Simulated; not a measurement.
**NH₃+ (doublet): one geometry, many settings at scale of all distances = 1.724**

What do other methods and options give for NH₃+ (doublet) at this geometry, and how long do they take?

Method: the settings change from run to run; program: unnamed code, Gaussian basis.

12 further runs of the same task are left out: 8 that didn't finish, 4 set aside as unsound or not needed.

## (1) The system

The geometry derives from a PBE0/def2-TZVP stationary point (not a proven minimum). All distances are scaled together.

4 atoms, charge 1, spin multiplicity 2.

Atoms are counted from 1 here; the program's logs count them from 0.

No contacts short enough for the rule that draws bonds.

## (2) CASCI(5,8)/6-31G

The input, in.yaml:

```yaml
crystal:
  periodic: [false, false, false]
  atoms:
    - {symbol: N, position_ang: [0.000000, 0.000000, 0.000000]}
    - {symbol: H, position_ang: [1.765412, 0.023714, -0.000121]}
    - {symbol: H, position_ang: [-0.903243, 1.517027, -0.004762]}
    - {symbol: H, position_ang: [-0.862169, -1.540741, 0.004882]}
basis:
  gaussian: {orbitals: 6-31G, fitting: {mean_field: def2-universal-jkfit}}
total_charge: 1
magnetization: {spin_polarized: false, initial_magnetization: 1}
correlation: {active_space: {window: {electrons: 5, orbitals: 8}, fixed_orbitals: true, states: [{multiplicity: 2, weights: [1, 0.5]}, {multiplicity: 4, weights: [1]}], root: 0}}
```

Command:

```
$ dft run in.yaml --threads 1 --pin off --events-out ev --progress --plain --max-ram 2393MiB
```

Log:

```text
Functional definition: HF
  name "HF"
  cite "Fock, Z. Phys. 61, 126 (1930) doi:10.1007/BF01340294"
  parent pbe
  exchange = exact_x
  correlation = 0
131 factors; integrals over basis functions are off by at most 1.6e-1 eV
mean field evaluation 1: about -1502.3508 eV, gradient 4.6e1 eV
mean field evaluation 2: about -1493.7645 eV, gradient 5.8e1 eV
mean field evaluation 4: about -1508.7047 eV, gradient 4.8e0 eV
mean field evaluation 8: about -1502.9920 eV, gradient 2.9e1 eV
mean field evaluation 16: about -1505.9288 eV, gradient 1.9e-1 eV
mean field evaluation 32: about -1502.3468 eV, gradient 4.6e1 eV
mean field -1508.80553240 eV, -55.4475806105 hartree, gradient 5.6e-6 eV, S^2 0.750000; 3 other end points of the search recorded, 0 dependent functions left out
reference -1508.80553240 eV, -55.4475806105 hartree; 5, 4 occupied and 10, 11 virtual orbitals, 131 factors
state -1511.63127956 eV, -55.5514249035 hartree
state -1508.03682264 eV, -55.4193310479 hartree
state -1508.98731434 eV, -55.4542609735 hartree
WARN: the results are in doubt because the space or a class takes a part of the degenerate orbitals at 18.9251 eV
Total energy: -1511.63127956 eV, -55.5514249035 hartree
In doubt: the space or a class takes a part of the degenerate orbitals at 18.9251 eV
```

Run time: 0.15 s. Hardware: 1 thread of Intel Xeon Platinum 8488C, shared host.

From the report: 392 determinants; active occupations (of the averaged states) 1.84, 1.53, 0.81, 0.58, 0.14, 0.09, 0.00, 0.00. The program marks this result as in doubt; its last lines say why.

## (3) NEVPT4(SD)(1,2)/def2-mTZVP

The input, in.yaml:

```yaml
crystal:
  periodic: [false, false, false]
  atoms:
    - {symbol: N, position_ang: [0.000000, 0.000000, 0.000000]}
    - {symbol: H, position_ang: [1.765412, 0.023714, -0.000121]}
    - {symbol: H, position_ang: [-0.903243, 1.517027, -0.004762]}
    - {symbol: H, position_ang: [-0.862169, -1.540741, 0.004882]}
basis:
  gaussian: {orbitals: def2-mTZVP}
total_charge: 1
magnetization: {spin_polarized: false, initial_magnetization: 1}
correlation: {method: fic_nevpt4_sd, electrons: all, active_space: {window: {electrons: 1, orbitals: 2}, states: [{multiplicity: 2, weights: [1, 1]}], root: 0}}
accuracy: high
scf: {lower_state_search: off}
```

The command is unchanged.

Log (excerpt; [...] marks lines left out):

```text
Functional definition: HF
  name "HF"
  cite "Fock, Z. Phys. 61, 126 (1930) doi:10.1007/BF01340294"
  parent pbe
[...]
520 factors; integrals over basis functions are off by at most 3.6e-9 eV
[...]
mean field -1509.36064797 eV, -55.4679807316 hartree, gradient 5.8e-8 eV, S^2 0.750000; 0 other end points of the search recorded, 0 dependent functions left out
reference -1509.36064797 eV, -55.4679807316 hartree; 5, 4 occupied and 23, 24 virtual orbitals, 520 factors
state -1508.69914435 eV, -55.4436709220 hartree
state -1505.90601915 eV, -55.3410254640 hartree
state -1508.69914435 eV, -55.4436709220 hartree; corrected -1516.33793478 eV, -55.7243912924 hartree
state -1505.90601915 eV, -55.3410254640 hartree; corrected -1513.55109964 eV, -55.6219769899 hartree
Total energy: -1516.33793478 eV, -55.7243912924 hartree
Checks for a lower state left out: stability, starts, cluster_reference, orbital_swaps, neighbouring_geometries, increment
```

Wall time 0.36 s (1 thread of Intel Xeon Platinum 8488C, shared host).

From the report: 1 determinant; active occupations (of the averaged states) 0.50, 0.50.

## (4) HF/6-31++G**

The input, in.yaml:

```yaml
crystal:
  periodic: [false, false, false]
  atoms:
    - {symbol: N, position_ang: [0.000000, 0.000000, 0.000000]}
    - {symbol: H, position_ang: [1.765412, 0.023714, -0.000121]}
    - {symbol: H, position_ang: [-0.903243, 1.517027, -0.004762]}
    - {symbol: H, position_ang: [-0.862169, -1.540741, 0.004882]}
basis:
  gaussian: {orbitals: "6-31++G**"}
total_charge: 1
magnetization: {spin_polarized: false, initial_magnetization: 1}
hamiltonian: {xc: hf}
scf: {lower_state_search: full}
output: {forces: true, orbitals: {seedname: orbitals}}
```

Same command.

Log (excerpt; [...] marks lines left out):

```text
Functional definition: HF
  name "HF"
  cite "Fock, Z. Phys. 61, 126 (1930) doi:10.1007/BF01340294"
  parent pbe
[...]
338 factors; integrals over basis functions are off by at most 1.6e-3 eV
[...]
mean field -1509.03837467 eV, -55.4561374060 hartree, gradient 3.3e-5 eV, S^2 0.750000; 5 other end points of the search recorded, 0 dependent functions left out
[...]
reference -1509.03837467 eV, -55.4561374060 hartree; 5, 4 occupied and 32, 33 virtual orbitals, 338 factors
Total energy: -1509.03837467 eV, -55.4561374060 hartree
Atom 0 at     0.000000     0.000000     0.000000 Å, force    -0.000000    -0.000000     0.000000 eV/Å
Atom 1 at     1.765412     0.023714    -0.000121 Å, force    -4.989874    -0.067027     0.000341 eV/Å
Atom 2 at    -0.903243     1.517027    -0.004762 Å, force     2.552985    -4.287823     0.013459 eV/Å
Atom 3 at    -0.862169    -1.540741     0.004882 Å, force     2.436890     4.354850    -0.013800 eV/Å
Dipole moment:     0.000000     0.000000    -0.000000 e Å
```

It took 0.27 s on 1 thread of Intel Xeon Platinum 8488C, shared host.

## (5) MRCISD+Q(7,4)/cc-pVDZ

in.yaml: that of step 4 with these lines changed.

```diff
@@ -8,7 +8,6 @@
 basis:
-  gaussian: {orbitals: "6-31++G**"}
+  gaussian: {orbitals: cc-pVDZ}
 total_charge: 1
 magnetization: {spin_polarized: false, initial_magnetization: 1}
-hamiltonian: {xc: hf}
-scf: {lower_state_search: full}
-output: {forces: true, orbitals: {seedname: orbitals}}
+hamiltonian: {pseudopotentials: {relativity: scalar}}
+correlation: {method: fic_mrcisd_q, electrons: outside_noble_gas, active_space: {window: {electrons: 7, orbitals: 4}}}
```

The command is unchanged.

Log (excerpt; [...] marks lines left out):

```text
Functional definition: HF
  name "HF"
  cite "Fock, Z. Phys. 61, 126 (1930) doi:10.1007/BF01340294"
  parent pbe
[...]
268 factors; integrals over basis functions are off by at most 1.6e-3 eV
[...]
mean field -1510.02090917 eV, -55.4922448831 hartree, gradient 8.4e-7 eV, S^2 0.750000; 3 other end points of the search recorded, 0 dependent functions left out
reference -1510.02090917 eV, -55.4922448831 hartree; 5, 4 occupied and 24, 25 virtual orbitals, 268 factors
state -1510.02090917 eV, -55.4922448831 hartree
contracted CI cycle   1: correlation 0.00000000 eV, 0.0000000000 hartree, residual 1.92e1 eV
contracted CI cycle   2: correlation -5.20313150 eV, -0.1912115557 hartree, residual 4.12e0 eV
contracted CI cycle   3: correlation -5.62777436 eV, -0.2068168932 hartree, residual 1.69e0 eV
contracted CI cycle   4: correlation -5.68835060 eV, -0.2090430290 hartree, residual 5.50e-1 eV
contracted CI cycle   5: correlation -5.69388507 eV, -0.2092464167 hartree, residual 1.82e-1 eV
contracted CI cycle   6: correlation -5.69454286 eV, -0.2092705901 hartree, residual 6.30e-2 eV
contracted CI cycle   7: correlation -5.69466116 eV, -0.2092749378 hartree, residual 3.35e-2 eV
contracted CI cycle   8: correlation -5.69468461 eV, -0.2092757996 hartree, residual 1.22e-2 eV
contracted CI cycle   9: correlation -5.69468716 eV, -0.2092758931 hartree, residual 3.17e-3 eV
contracted CI cycle  10: correlation -5.69468732 eV, -0.2092758991 hartree, residual 7.88e-4 eV
contracted CI cycle  11: correlation -5.69468733 eV, -0.2092758996 hartree, residual 2.37e-4 eV
state -1510.02090917 eV, -55.4922448831 hartree; corrected -1516.59012830 eV, -55.7336592332 hartree
Total energy: -1516.59012830 eV, -55.7336592332 hartree
Relativity: scalar
```

Wall time 0.51 s (1 thread of Intel Xeon Platinum 8488C, shared host).

From the report: 1 determinant; active occupations 2.00, 2.00, 2.00, 1.00.

## (6) MRCISD+Q(relaxed)(5,7)/6-31G

The input, in.yaml:

```yaml
crystal:
  periodic: [false, false, false]
  atoms:
    - {symbol: N, position_ang: [0.000000, 0.000000, 0.000000]}
    - {symbol: H, position_ang: [1.765412, 0.023714, -0.000121]}
    - {symbol: H, position_ang: [-0.903243, 1.517027, -0.004762]}
    - {symbol: H, position_ang: [-0.862169, -1.540741, 0.004882]}
basis:
  gaussian: {orbitals: 6-31G}
total_charge: 1
magnetization: {spin_polarized: false, initial_magnetization: 1}
correlation: {method: fic_mrcisd_q_relaxed, electrons: valence, active_space: {window: {electrons: 5, orbitals: 7}}}
accuracy: high
scf: {lower_state_search: light}
```

Launched as before.

Log (excerpt; [...] marks lines left out):

```text
Functional definition: HF
  name "HF"
  cite "Fock, Z. Phys. 61, 126 (1930) doi:10.1007/BF01340294"
  parent pbe
[...]
352 factors; integrals over basis functions are off by at most 3.4e-9 eV
[...]
mean field -1508.80492860 eV, -55.4475584212 hartree, gradient 8.9e-8 eV, S^2 0.750000; 4 other end points of the search recorded, 0 dependent functions left out
reference -1508.80492860 eV, -55.4475584212 hartree; 5, 4 occupied and 10, 11 virtual orbitals, 352 factors
state -1512.20689857 eV, -55.5725785120 hartree
contracted CI cycle   1: correlation 0.00000000 eV, 0.0000000000 hartree, residual 9.21e0 eV
contracted CI cycle   2: correlation -1.48157937 eV, -0.0544470375 hartree, residual 2.62e0 eV
contracted CI cycle   3: correlation -1.65010964 eV, -0.0606404108 hartree, residual 1.43e0 eV
contracted CI cycle   4: correlation -1.68602028 eV, -0.0619601026 hartree, residual 8.82e-1 eV
[...]
contracted CI cycle  11: correlation -1.70141936 eV, -0.0625260082 hartree, residual 3.00e-3 eV
contracted CI cycle  12: correlation -1.70141951 eV, -0.0625260139 hartree, residual 1.22e-3 eV
contracted CI cycle  13: correlation -1.70141953 eV, -0.0625260146 hartree, residual 6.27e-4 eV
contracted CI cycle  14: correlation -1.70141954 eV, -0.0625260148 hartree, residual 2.25e-4 eV
contracted CI cycle  15: correlation -1.70141954 eV, -0.0625260149 hartree, residual 8.92e-5 eV
contracted CI cycle  16: correlation -1.70141954 eV, -0.0625260149 hartree, residual 4.36e-5 eV
contracted CI cycle  17: correlation -1.70141954 eV, -0.0625260149 hartree, residual 1.73e-5 eV
contracted CI cycle  18: correlation -1.70141954 eV, -0.0625260149 hartree, residual 6.50e-6 eV
contracted CI cycle  19: correlation -1.70141954 eV, -0.0625260149 hartree, residual 2.31e-6 eV
state -1512.20689857 eV, -55.5725785120 hartree; corrected -1514.00230892 eV, -55.6385586252 hartree
Total energy: -1514.00230892 eV, -55.6385586252 hartree
```

Wall time 1.6 s (1 thread of Intel Xeon Platinum 8488C, shared host).

From the report: 186 determinants; active occupations 1.85, 1.85, 0.99, 0.11, 0.11, 0.09, 0.01.

## (7) CASSCF(3,5)/def2-mTZVP

The input, in.yaml:

```yaml
crystal:
  periodic: [false, false, false]
  atoms:
    - {symbol: N, position_ang: [0.000000, 0.000000, 0.000000]}
    - {symbol: H, position_ang: [1.765412, 0.023714, -0.000121]}
    - {symbol: H, position_ang: [-0.903243, 1.517027, -0.004762]}
    - {symbol: H, position_ang: [-0.862169, -1.540741, 0.004882]}
basis:
  gaussian: {orbitals: def2-mTZVP}
total_charge: 1
magnetization: {spin_polarized: false, initial_magnetization: 1}
correlation: {active_space: {window: {electrons: 3, orbitals: 5}, states: [{multiplicity: 2, weights: [1, 1, 1]}, {multiplicity: 4, weights: [1]}]}}
```

Launched as before.

Log:

```text
Functional definition: HF
  name "HF"
  cite "Fock, Z. Phys. 61, 126 (1930) doi:10.1007/BF01340294"
  parent pbe
  exchange = exact_x
  correlation = 0
469 factors; integrals over basis functions are off by at most 1.7e-7 eV
mean field evaluation 1: about -1502.3302 eV, gradient 5.0e1 eV
mean field evaluation 2: about -1502.3300 eV, gradient 5.0e1 eV
mean field evaluation 4: about -1508.5853 eV, gradient 1.5e1 eV
mean field evaluation 8: about -1509.3606 eV, gradient 3.8e-2 eV
mean field evaluation 16: about -1506.5192 eV, gradient 7.1e-2 eV
mean field evaluation 32: about -1506.5558 eV, gradient 2.2e0 eV
mean field -1509.36064799 eV, -55.4679807323 hartree, gradient 8.6e-7 eV, S^2 0.750000; 3 other end points of the search recorded, 0 dependent functions left out
reference -1509.36064799 eV, -55.4679807323 hartree; 5, 4 occupied and 23, 24 virtual orbitals, 469 factors
state -1510.17245474 eV, -55.4978140802 hartree
state -1508.19237060 eV, -55.4250473300 hartree
state -1507.35927373 eV, -55.3944315848 hartree
state -1508.25787469 eV, -55.4274545609 hartree
Total energy: -1508.49549344 eV, -55.4361868890 hartree
```

Wall time 0.75 s (1 thread of Intel Xeon Platinum 8488C, shared host).

From the report: 50 determinants; active occupations (of the averaged states) 1.39, 0.78, 0.75, 0.08, 0.00.

## (8) CASCI(7,4)/6-31G

The input, in.yaml:

```yaml
crystal:
  periodic: [false, false, false]
  atoms:
    - {symbol: N, position_ang: [0.000000, 0.000000, 0.000000]}
    - {symbol: H, position_ang: [1.765412, 0.023714, -0.000121]}
    - {symbol: H, position_ang: [-0.903243, 1.517027, -0.004762]}
    - {symbol: H, position_ang: [-0.862169, -1.540741, 0.004882]}
basis:
  gaussian: {orbitals: 6-31G}
total_charge: 1
magnetization: {spin_polarized: false, initial_magnetization: 1}
hamiltonian: {pseudopotentials: {relativity: scalar}}
correlation: {active_space: {window: {electrons: 7, orbitals: 4}, fixed_orbitals: true, states: [{multiplicity: 2, weights: [1, 1, 1, 1]}], root: 2}}
```

The command is unchanged.

Log (excerpt; [...] marks lines left out):

```text
Functional definition: HF
  name "HF"
  cite "Fock, Z. Phys. 61, 126 (1930) doi:10.1007/BF01340294"
  parent pbe
[...]
342 factors; integrals over basis functions are off by at most 6.9e-8 eV
[...]
mean field -1509.55211691 eV, -55.4750170854 hartree, gradient 1.7e-6 eV, S^2 0.750000; 4 other end points of the search recorded, 0 dependent functions left out
reference -1509.55211691 eV, -55.4750170854 hartree; 5, 4 occupied and 10, 11 virtual orbitals, 342 factors
state -1509.55211691 eV, -55.4750170854 hartree
state -1505.23794136 eV, -55.3164740581 hartree
state -1505.23794132 eV, -55.3164740566 hartree
state -1494.01349709 eV, -54.9039833394 hartree
Total energy: -1505.23794132 eV, -55.3164740566 hartree
Relativity: scalar
```

Run time: 0.15 s. Hardware: 1 thread of Intel Xeon Platinum 8488C, shared host.

From the report: 1 determinant; active occupations (of the averaged states) 1.75, 1.75, 1.75, 1.75.

## (9) CCSDT(Q)/B/cc-pVDZ

The input, in.yaml:

```yaml
crystal:
  periodic: [false, false, false]
  atoms:
    - {symbol: N, position_ang: [0.000000, 0.000000, 0.000000]}
    - {symbol: H, position_ang: [1.765412, 0.023714, -0.000121]}
    - {symbol: H, position_ang: [-0.903243, 1.517027, -0.004762]}
    - {symbol: H, position_ang: [-0.862169, -1.540741, 0.004882]}
basis:
  gaussian: {orbitals: cc-pVDZ}
total_charge: 1
magnetization: {spin_polarized: false, initial_magnetization: 1}
hamiltonian: {xc: {name: PBE}}
correlation: {method: ccsdt_q_b, electrons: outside_noble_gas}
scf: {lower_state_search: off}
```

Same command.

Log (excerpt; [...] marks lines left out):

```text
Functional definition: PBE
  name "PBE"
  cite "Perdew, Burke & Ernzerhof, Phys. Rev. Lett. 77, 3865 (1996) doi:10.1103/PhysRevLett.77.3865"
  parent pbe
[...]
511 factors; integrals over basis functions are off by at most 2.1e-7 eV
[...]
mean field -1518.13331610 eV, -55.7903703390 hartree, gradient 1.4e-6 eV, S^2 0.750000; 0 other end points of the search recorded, 0 dependent functions left out
1 core orbitals not correlated: weight in the atoms' cores, before any rotation towards them, 1.000 or more for the frozen orbitals, at most 0.000 for the correlated occupied ones
reference -1508.84294331 eV, -55.4489554363 hartree; 4, 3 occupied and 24, 25 virtual orbitals, 511 factors
second order -5.72258995 eV of doubles, -0.43671105 eV of singles
cycle   1  -6.04511883 eV  change    1.1e-1 eV  update   1.1e-1
[...]
cycle  21  -6.97616302 eV  change   -3.6e-7 eV  update   1.4e-7
perturbative correction -0.03426871 eV, -0.0012593517 hartree
Total energy: -1515.85337504 eV, -55.7065840504 hartree
Checks for a lower state left out: stability, starts, cluster_reference, orbital_swaps, neighbouring_geometries, increment
```

Wall time 3.6 s (1 thread of Intel Xeon Platinum 8488C, shared host).

From the report: correlation -7.0104 eV; T1 0.040; largest double amplitude 0.15. The orbitals are Kohn-Sham ones, so correlation energy and T1 don't compare with those on Hartree-Fock orbitals.

## (10) MP2 on ROHF/6-31G

in.yaml: that of step 9 with these lines changed.

```diff
@@ -8,7 +8,5 @@
 basis:
-  gaussian: {orbitals: cc-pVDZ}
+  gaussian: {orbitals: 6-31G}
 total_charge: 1
 magnetization: {spin_polarized: false, initial_magnetization: 1}
-hamiltonian: {xc: {name: PBE}}
-correlation: {method: ccsdt_q_b, electrons: outside_noble_gas}
-scf: {lower_state_search: off}
+correlation: {method: mp2, electrons: all}
```

Launched as before.

Log:

```text
Functional definition: HF
  name "HF"
  cite "Fock, Z. Phys. 61, 126 (1930) doi:10.1007/BF01340294"
  parent pbe
  exchange = exact_x
  correlation = 0
228 factors; integrals over basis functions are off by at most 2.2e-4 eV
mean field evaluation 1: about -1502.3553 eV, gradient 4.6e1 eV
mean field evaluation 2: about -1502.3557 eV, gradient 4.6e1 eV
mean field evaluation 4: about -1508.1014 eV, gradient 1.4e1 eV
mean field evaluation 8: about -1508.8049 eV, gradient 3.0e-2 eV
mean field evaluation 16: about -1505.9219 eV, gradient 6.1e-2 eV
mean field evaluation 32: about -1508.7962 eV, gradient 7.8e-1 eV
mean field evaluation 64: about -1508.8049 eV, gradient 1.6e-6 eV
mean field -1508.80493007 eV, -55.4475584752 hartree, gradient 1.6e-6 eV, S^2 0.750000; 4 other end points of the search recorded, 0 dependent functions left out
unrestricted determinant -1510.12794669 eV, -55.4961784395 hartree, S^2 1.8102
reference -1508.80493007 eV, -55.4475584752 hartree; 5, 4 occupied and 10, 11 virtual orbitals, 228 factors
second order -3.94586919 eV of doubles, -0.03873837 eV of singles
Total energy: -1512.78953762 eV, -55.5939901021 hartree
```

Wall time 0.12 s (1 thread of Intel Xeon Platinum 8488C, shared host).

## (11) All runs side by side

 † marks a result that the program doubts.

```csv
level,correlated,functions,energy (eV),time
"CASCI(5,8)/6-31G (lowest root of an average) †",,15,-1511.6313,0.15 s
"NEVPT4(SD)(1,2)/def2-mTZVP (lowest root of an average)",all,28,-1516.3379,0.36 s
HF/6-31++G**,,37,-1509.0384,0.27 s
"MRCISD+Q(7,4)/cc-pVDZ (relativity set)",outside noble gas,29,-1516.5901,0.51 s
"MRCISD+Q(relaxed)(5,7)/6-31G",valence,15,-1514.0023,1.6 s
"CASSCF(3,5)/def2-mTZVP (mean of several states)",,28,-1508.4955,0.75 s
"CASCI(7,4)/6-31G (excited root 2 of an average, relativity set)",,15,-1505.2379,0.15 s
CCSDT(Q)/B/cc-pVDZ (on PBE orbitals),outside noble gas,29,-1515.8534,3.6 s
MP2 on ROHF/6-31G,all,15,-1512.7895,0.12 s
```

## (12) Results

| quantity | value |
| --- | --- |
| runs | 9 |
| quickest | MP2 on ROHF/6-31G, 0.12 s |
| slowest | CCSDT(Q)/B/cc-pVDZ (on PBE orbitals), 3.6 s |

What this shows: Total energies in different bases, with other cores or another treatment of relativity can't be set against each other. CCSDT(Q)/B/cc-pVDZ (on PBE orbitals) took 30 times as long as MP2 on ROHF/6-31G; the jobs differ in more than the method.
